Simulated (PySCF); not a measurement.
# N2 (nitrogen): M06-L/def2-TZVPPD

What is the vertical ionisation energy of N2 (nitrogen) at M06-L/def2-TZVPPD? 

Program for the calculation: PySCF 2.14.0.

3 further runs of the same task are left out: 3 set aside as unsound or not needed. Runs told in other sessions of the task aren't counted.

**Experimental background.**

NIST CCCBDB quotes, for the gas: vertical ionisation energy 15.58 eV.

How close the calculation comes is told below.

### Step 1. Starting point

N2: 2 atoms, total charge 0, spin state singlet. As SMILES, `N#N`. The coordinates come from a PBE0-D4/def2-TZVP relaxation.

Bond lengths: N1–N2 1.090 Å.

### Step 2. A single-point energy at M06-L/def2-TZVPPD

Contents of input.xyz:

```xyz
2
N2
N      0.465500    -0.150300     0.239800
N     -0.465500     0.150300    -0.239800
```

Contents of input.py:

```python
from pyscf import gto, dft

system = gto.Mole()
system.atom = 'input.xyz'
system.max_memory = 1860
system.basis = 'def2-tzvppd'
system.verbose = 3
system.build()

mf = dft.RKS(system)
mf.xc = 'm06-l'
mf.grids.level = 5
mf.conv_tol = 1e-10
mf.kernel()
if not mf.converged:
    mf = mf.newton().run(mf.mo_coeff, mf.mo_occ)

energy = mf.e_tot
print(f'total energy: {energy:.8f} hartree')
```

Launch:

```console
$ OMP_NUM_THREADS=1 python input.py
```

What it wrote:

```text
converged SCF energy = -109.558337039284
total energy: -109.55833704 hartree
```

It took 6.6 s on 1 thread of Arm Neoverse V1, shared host; peak memory 0.37 GiB.

### Step 3. The doublet cation, same level

Contents of input.py:

```python
from pyscf import gto, dft

molecule = gto.M(
    atom=[
    ('N', (0.465500, -0.150300, 0.239800)),
    ('N', (-0.465500, 0.150300, -0.239800)),
],
    charge=1,
    max_memory=1860,
    spin=1,
    verbose=3,
    basis='def2-tzvppd',
)

myscf = dft.UKS(molecule, xc='m06-l')
myscf.conv_tol = 1e-10
myscf.grids.level = 5
myscf.kernel()
if not myscf.converged:
    myscf = myscf.newton().run(myscf.mo_coeff, myscf.mo_occ)

e_final = myscf.e_tot
print(f'total energy: {e_final:.8f} hartree')
```

Launch:

```console
$ OMP_NUM_THREADS=1 python input.py
```

What it wrote:

```text
WARN: HOMO -0.391836708403702 >= LUMO -0.391836708403694

converged SCF energy = -108.994360682271  <S^2> = 0.75383759  2S+1 = 2.0038339
total energy: -108.99436068 hartree
```

Wall time 14 s (1 thread of Arm Neoverse V1, shared host); peak memory 0.39 GiB.

### Step 4. Outcome

At M06-L/def2-TZVPPD:

| quantity | value |
| --- | --- |
| singlet N2: total energy | -109.55834 Eh |
| singlet N2: dipole moment | 0.00 D |
| singlet N2: HOMO energy | -10.37 eV |
| singlet N2: LUMO energy | -1.36 eV |
| singlet N2: HOMO–LUMO gap | 9.01 eV |
| doublet cation: total energy | -108.99436 Eh |
| doublet cation: HOMO energy (highest over α and β) | -22.81 eV |
| doublet cation: LUMO energy (lowest over α and β) | -20.24 eV |
| doublet cation: ⟨S²⟩ | 0.754 |
| vertical ionisation energy (to the doublet cation) | 15.347 eV |

The vertical ionisation energy comes to 15.35 eV (354 kcal/mol). The negative HOMO energy of the first species, 10.37 eV, lies 4.98 eV below that difference. The measured vertical value is 15.58 eV (NIST CCCBDB): this level is 0.23 eV (1.5 %) too low.
